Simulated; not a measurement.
**H2F (doublet): one geometry, many settings at distance H1–H2 along a hydrogen transfer = 0.855 Å**

Aim: run H2F (doublet) at one geometry under a spread of methods and options, and see what each costs and gives.

The runs use an electronic-structure code, Gaussian basis; the settings change from run to run.

3 further runs of the same task are left out: 3 that didn't finish.

### 1 The system

The geometry derives from fragments relaxed apart (PBE0/def2-TZVP) and kept rigid, so it is no stationary point. A hydrogen atom is moved between rigid fragments.

3 atoms, charge 0, spin multiplicity 2.

Atoms are counted from 1 here; the program's logs count them from 0.

Bond lengths: H2–F3 1.046 Å.

### 2 BCCD on ROHF/STO-3G

File in.yaml:

```yaml
crystal:
  periodic: [false, false, false]
  atoms:
    - {symbol: H, position_ang: [0.000000, 0.000000, -0.918667]}
    - {symbol: H, position_ang: [0.000000, 0.000000, -0.063667]}
    - {symbol: F, position_ang: [0.000000, 0.000000, 0.982333]}
basis:
  gaussian: {orbitals: STO-3G}
magnetization: {spin_polarized: false, initial_magnetization: 1}
correlation: {method: bccd, electrons: valence}
accuracy: high
```

Started as:

```sh
$ dft run in.yaml --threads 1 --pin off --events-out ev --progress --plain --max-ram 2393MiB
```

The log of the run, shortened:

```text
Functional definition: HF
  name "HF"
  cite "Fock, Z. Phys. 61, 126 (1930) doi:10.1007/BF01340294"
  parent pbe
[...]
91 factors; integrals over basis functions are off by at most 5.9e-8 eV
[...]
mean field -2694.34778284 eV, -99.0154547247 hartree, gradient 5.2e-8 eV, S^2 0.750000; 6 other end points of the search recorded, 0 dependent functions left out
[...]
determinant -2694.34778284 eV, -99.0154547247 hartree, with singles and doubles -2695.48126553 eV, -99.0571094456 hartree
determinant -2693.34191950 eV, -98.9784899288 hartree, with singles and doubles -2693.89398665 eV, -98.9987780226 hartree
1 core orbitals not correlated: weight in the atoms' cores, before any rotation towards them, 1.000 or more for the frozen orbitals, at most 0.000 for the correlated occupied ones
reference -2694.34778284 eV, -99.0154547247 hartree; 5, 4 occupied and 1, 2 virtual orbitals, 91 factors
second order -0.55448583 eV of doubles, -0.19975894 eV of singles
cycle   1  -1.13927314 eV  change   -5.8e-3 eV  update   5.3e-3
[...]
cycle  15  -1.13381328 eV  change  -2.5e-10 eV  update  1.4e-10
Total energy: -2695.48159612 eV, -99.0571215944 hartree
```

It took 0.18 s on 1 thread of Intel Xeon 6975P-C, shared host.

From the report: correlation -1.1338 eV; largest double amplitude 0.12.

### 3 CASCI(7,6)/6-31++G**

Edit in.yaml of step 2 so:

```diff
@@ -7,5 +7,6 @@
 basis:
-  gaussian: {orbitals: STO-3G}
+  gaussian: {orbitals: "6-31++G**"}
 magnetization: {spin_polarized: false, initial_magnetization: 1}
-correlation: {method: bccd, electrons: valence}
+correlation: {active_space: {window: {electrons: 7, orbitals: 6}, fixed_orbitals: true}}
 accuracy: high
+output: {forces: true}
```

The command is unchanged.

The log of the run, shortened:

```text
Functional definition: HF
  name "HF"
  cite "Fock, Z. Phys. 61, 126 (1930) doi:10.1007/BF01340294"
  parent pbe
[...]
494 factors; integrals over basis functions are off by at most 3.0e-9 eV
[...]
mean field -2733.78715981 eV, -100.4648250956 hartree, gradient 2.2e-8 eV, S^2 0.750000; 3 other end points of the search recorded, 0 dependent functions left out
reference -2733.78715981 eV, -100.4648250956 hartree; 6, 5 occupied and 25, 26 virtual orbitals, 494 factors
state -2733.80816310 eV, -100.4655969523 hartree
[...]
Total energy: -2733.80816310 eV, -100.4655969523 hartree
Atom 0 at     0.000000     0.000000    -0.918667 Å, force    -0.000000     0.000000    -3.525596 eV/Å
Atom 1 at     0.000000     0.000000    -0.063667 Å, force     0.000000    -0.000000     5.492944 eV/Å
Atom 2 at     0.000000     0.000000     0.982333 Å, force    -0.000000     0.000000    -1.967347 eV/Å
Dipole moment:    -0.000000    -0.000000    -0.518299 e Å
```

It took 0.21 s on 1 thread of Intel Xeon 6975P-C, shared host.

From the report: 76 determinants; active occupations 2.00, 2.00, 2.00, 1.00, 0.00, 0.00.

### 4 BCCD(T) on ROHF/def2-TZVP

File in.yaml:

```yaml
crystal:
  periodic: [false, false, false]
  atoms:
    - {symbol: H, position_ang: [0.000000, 0.000000, -0.918667]}
    - {symbol: H, position_ang: [0.000000, 0.000000, -0.063667]}
    - {symbol: F, position_ang: [0.000000, 0.000000, 0.982333]}
basis:
  gaussian: {orbitals: def2-TZVP}
magnetization: {spin_polarized: false, initial_magnetization: 1}
correlation: {method: bccd_t, electrons: valence}
scf: {lower_state_search: light}
```

Same command.

The log of the run, shortened:

```text
Functional definition: HF
  name "HF"
  cite "Fock, Z. Phys. 61, 126 (1930) doi:10.1007/BF01340294"
  parent pbe
[...]
305 factors; integrals over basis functions are off by at most 2.1e-3 eV
[...]
mean field -2734.88088810 eV, -100.5050188688 hartree, gradient 8.7e-6 eV, S^2 0.750000; 3 other end points of the search recorded, 0 dependent functions left out
determinant -2734.88088810 eV, -100.5050188688 hartree, with singles and doubles -2742.77626423 eV, -100.7951685899 hartree
determinant -2732.11506432 eV, -100.4033767195 hartree, with singles and doubles -2739.04710524 eV, -100.6581245249 hartree
1 core orbitals not correlated: weight in the atoms' cores, before any rotation towards them, 1.000 or more for the frozen orbitals, at most 0.000 for the correlated occupied ones
reference -2734.88088810 eV, -100.5050188688 hartree; 5, 4 occupied and 37, 38 virtual orbitals, 305 factors
second order -7.71673706 eV of doubles, -0.10889756 eV of singles
cycle   1  -7.88824690 eV  change   -9.9e-1 eV  update   1.7e-2
[...]
cycle   9  -7.90852248 eV  change    4.5e-6 eV  update   6.2e-6
perturbative correction -0.20134015 eV, -0.0073991139 hartree
Total energy: -2742.99075072 eV, -100.8030508231 hartree
```

Run time: 0.81 s. Hardware: 1 thread of Intel Xeon 6975P-C, shared host.

From the report: correlation -8.1099 eV; largest double amplitude 0.04.

### 5 MRCISD+Q(1,2)/STO-3G

Edit in.yaml of step 4 so:

```diff
@@ -7,5 +7,4 @@
 basis:
-  gaussian: {orbitals: def2-TZVP}
+  gaussian: {orbitals: STO-3G}
 magnetization: {spin_polarized: false, initial_magnetization: 1}
-correlation: {method: bccd_t, electrons: valence}
-scf: {lower_state_search: light}
+correlation: {method: fic_mrcisd_q, electrons: outside_noble_gas, active_space: {window: {electrons: 1, orbitals: 2}}}
```

Same command.

The log of the run, shortened:

```text
Functional definition: HF
  name "HF"
  cite "Fock, Z. Phys. 61, 126 (1930) doi:10.1007/BF01340294"
  parent pbe
[...]
89 factors; integrals over basis functions are off by at most 1.1e-5 eV
[...]
mean field -2694.34777271 eV, -99.0154543525 hartree, gradient 6.1e-6 eV, S^2 0.750000; 6 other end points of the search recorded, 0 dependent functions left out
reference -2694.34777271 eV, -99.0154543525 hartree; 6, 5 occupied and 1, 2 virtual orbitals, 89 factors
state -2694.34777271 eV, -99.0154543525 hartree
contracted CI cycle   1: correlation 0.00000000 eV, 0.0000000000 hartree, residual 6.78e0 eV
contracted CI cycle   2: correlation -1.05144253 eV, -0.0386398004 hartree, residual 1.84e0 eV
contracted CI cycle   3: correlation -1.10734369 eV, -0.0406941302 hartree, residual 3.62e-1 eV
contracted CI cycle   4: correlation -1.10923173 eV, -0.0407635144 hartree, residual 5.30e-2 eV
contracted CI cycle   5: correlation -1.10929316 eV, -0.0407657718 hartree, residual 9.87e-3 eV
contracted CI cycle   6: correlation -1.10929580 eV, -0.0407658686 hartree, residual 1.98e-3 eV
contracted CI cycle   7: correlation -1.10929587 eV, -0.0407658713 hartree, residual 5.43e-4 eV
state -2694.34777271 eV, -99.0154543525 hartree; corrected -2695.49071024 eV, -99.0574565321 hartree
Total energy: -2695.49071024 eV, -99.0574565321 hartree
```

Run time: 0.09 s. Hardware: 1 thread of Intel Xeon 6975P-C, shared host.

From the report: 2 determinants; active occupations 1.00, 0.00.

### 6 CCSD/aug-cc-pVDZ

File in.yaml:

```yaml
crystal:
  periodic: [false, false, false]
  atoms:
    - {symbol: H, position_ang: [0.000000, 0.000000, -0.918667]}
    - {symbol: H, position_ang: [0.000000, 0.000000, -0.063667]}
    - {symbol: F, position_ang: [0.000000, 0.000000, 0.982333]}
basis:
  gaussian: {orbitals: aug-cc-pVDZ}
magnetization: {spin_polarized: true, initial_magnetization: 1}
hamiltonian: {xc: {name: r2SCAN}}
correlation: {method: ccsd, electrons: outside_noble_gas}
scf: {lower_state_search: light}
output: {forces: true}
```

Same command.

The log of the run, shortened:

```text
Functional definition: r2SCAN
  name "r2SCAN"
  cite "Furness, Kaplan, Ning, Perdew & Sun, J. Phys. Chem. Lett. 11, 8208 (2020) doi:10.1021/acs.jpclett.0c02405"
  cite "Furness, Kaplan, Ning, Perdew & Sun, J. Phys. Chem. Lett. 11, 9248 (2020) doi:10.1021/acs.jpclett.0c03077"
  parent r2scan
[...]
377 factors; integrals over basis functions are off by at most 8.1e-4 eV
[...]
mean field -2745.46006881 eV, -100.8937965889 hartree, gradient 6.0e-6 eV, S^2 0.755007; 0 other end points of the search recorded, 0 dependent functions left out
1 core orbitals not correlated: weight in the atoms' cores, before any rotation towards them, 1.000 or more for the frozen orbitals, at most 0.000 for the correlated occupied ones
reference -2734.05821973 eV, -100.4747863639 hartree; 5, 4 occupied and 35, 36 virtual orbitals, 377 factors
second order -6.61032369 eV of doubles, -0.15608793 eV of singles
cycle   1  -6.51815224 eV  change    2.5e-1 eV  update   6.9e-2
[...]
cycle  11  -6.72800346 eV  change    6.4e-7 eV  update   2.0e-6
[...]
Total energy: -2740.78622319 eV, -100.7220359305 hartree
Atom 0 at     0.000000     0.000000    -0.918667 Å, force     0.000000     0.000000    -3.197012 eV/Å
Atom 1 at     0.000000     0.000000    -0.063667 Å, force    -0.000000    -0.000000     3.433006 eV/Å
Atom 2 at     0.000000     0.000000     0.982333 Å, force    -0.000000    -0.000000    -0.235994 eV/Å
Dipole moment:     0.000000    -0.000000    -0.418518 e Å
```

It took 1.8 s on 1 thread of Intel Xeon 6975P-C, shared host.

From the report: ⟨S²⟩ of the determinant 0.755 (pure doublet: 0.75); correlation -6.7280 eV; T1 0.010; largest double amplitude 0.04. The orbitals are Kohn-Sham ones, so correlation energy and T1 don't compare with those on Hartree-Fock orbitals.

### 7 FCI/6-31G

File in.yaml:

```yaml
crystal:
  periodic: [false, false, false]
  atoms:
    - {symbol: H, position_ang: [0.000000, 0.000000, -0.918667]}
    - {symbol: H, position_ang: [0.000000, 0.000000, -0.063667]}
    - {symbol: F, position_ang: [0.000000, 0.000000, 0.982333]}
basis:
  gaussian: {orbitals: 6-31G}
magnetization: {spin_polarized: false, initial_magnetization: 1}
correlation: {method: fci, electrons: valence}
output: {forces: true}
```

Launched as before.

The log of the run, shortened:

```text
Functional definition: HF
  name "HF"
  cite "Fock, Z. Phys. 61, 126 (1930) doi:10.1007/BF01340294"
  parent pbe
[...]
209 factors; integrals over basis functions are off by at most 5.2e-8 eV
[...]
mean field -2732.83087773 eV, -100.4296823772 hartree, gradient 2.9e-6 eV, S^2 0.750000; 3 other end points of the search recorded, 0 dependent functions left out
determinant -2732.83087773 eV, -100.4296823772 hartree, with singles and doubles -2736.81779910 eV, -100.5761990352 hartree
determinant -2730.41732138 eV, -100.3409858173 hartree, with singles and doubles -2733.35969843 eV, -100.4491161797 hartree
1 core orbitals not correlated: weight in the atoms' cores, before any rotation towards them, 1.000 or more for the frozen orbitals, at most 0.000 for the correlated occupied ones
reference -2732.83087773 eV, -100.4296823772 hartree; 5, 4 occupied and 7, 8 virtual orbitals, 209 factors
state -2736.86387850 eV, -100.5778924220 hartree
[...]
Total energy: -2736.86387850 eV, -100.5778924220 hartree
Atom 0 at     0.000000     0.000000    -0.918667 Å, force     0.000000    -0.000000    -2.725800 eV/Å
Atom 1 at     0.000000     0.000000    -0.063667 Å, force     0.000000     0.000000     1.508987 eV/Å
Atom 2 at     0.000000     0.000000     0.982333 Å, force    -0.000000    -0.000000     1.216812 eV/Å
Dipole moment:    -0.000000     0.000000    -0.401505 e Å
```

Wall time 1 s (1 thread of Intel Xeon 6975P-C, shared host).

From the report: 97,616 determinants, symmetry A1.

### 8 CCSDT(Q) on ROHF/6-31G*

Edit in.yaml of step 7 so:

```diff
@@ -7,5 +7,5 @@
 basis:
-  gaussian: {orbitals: 6-31G}
+  gaussian: {orbitals: "6-31G*"}
 magnetization: {spin_polarized: false, initial_magnetization: 1}
-correlation: {method: fci, electrons: valence}
-output: {forces: true}
+correlation: {method: ccsdt_q, electrons: outside_noble_gas, diis_vectors: 1}
+scf: {lower_state_search: off}
```

The command is unchanged.

The log of the run, shortened:

```text
Functional definition: HF
  name "HF"
  cite "Fock, Z. Phys. 61, 126 (1930) doi:10.1007/BF01340294"
  parent pbe
[...]
289 factors; integrals over basis functions are off by at most 2.2e-7 eV
[...]
mean field -2733.18121149 eV, -100.4425569054 hartree, gradient 6.7e-6 eV, S^2 0.750000; 0 other end points of the search recorded, 0 dependent functions left out
1 core orbitals not correlated: weight in the atoms' cores, before any rotation towards them, 1.000 or more for the frozen orbitals, at most 0.000 for the correlated occupied ones
reference -2733.18121149 eV, -100.4425569054 hartree; 5, 4 occupied and 13, 14 virtual orbitals, 289 factors
second order -5.17953954 eV of doubles, -0.12502687 eV of singles
cycle   1  -5.30123987 eV  change    8.4e-3 eV  update   4.5e-2
[...]
cycle  20  -5.51352887 eV  change   -4.3e-7 eV  update   5.2e-7
perturbative correction -0.01109570 eV, -0.0004077593 hartree
Total energy: -2738.70583605 eV, -100.6455831133 hartree
Checks for a lower state left out: stability, starts, cluster_reference, orbital_swaps, neighbouring_geometries, increment
```

Run time: 1.9 s. Hardware: 1 thread of Intel Xeon 6975P-C, shared host.

From the report: correlation -5.5246 eV; T1 0.019; largest double amplitude 0.06.

### 9 All runs side by side

Where basis and cores are those of an earlier FCI/6-31G run (-2736.8639 eV), and the state is the same kind, the miss against it is given.

```tsv
level	correlated	functions	energy (eV)	from FCI (meV)	time
BCCD on ROHF/STO-3G	valence	7	-2695.4816		0.18 s
CASCI(7,6)/6-31++G**		31	-2733.8082		0.21 s
BCCD(T) on ROHF/def2-TZVP	valence	43	-2742.9908		0.81 s
MRCISD+Q(1,2)/STO-3G	outside noble gas	7	-2695.4907		0.09 s
CCSD/aug-cc-pVDZ (on r2SCAN orbitals)	outside noble gas	41	-2740.7862		1.8 s
FCI/6-31G	valence	13	-2736.8639	0.0	1 s
CCSDT(Q) on ROHF/6-31G*	outside noble gas	19	-2738.7058		1.9 s
```

### 10 What came out

| quantity | value |
| --- | --- |
| runs | 7 |
| quickest | MRCISD+Q(1,2)/STO-3G, 0.09 s |
| slowest | CCSDT(Q) on ROHF/6-31G*, 1.9 s |

Total energies in different bases, with other cores or another treatment of relativity can't be set against each other. CCSDT(Q) on ROHF/6-31G* took 21 times as long as MRCISD+Q(1,2)/STO-3G; the jobs differ in more than the method.
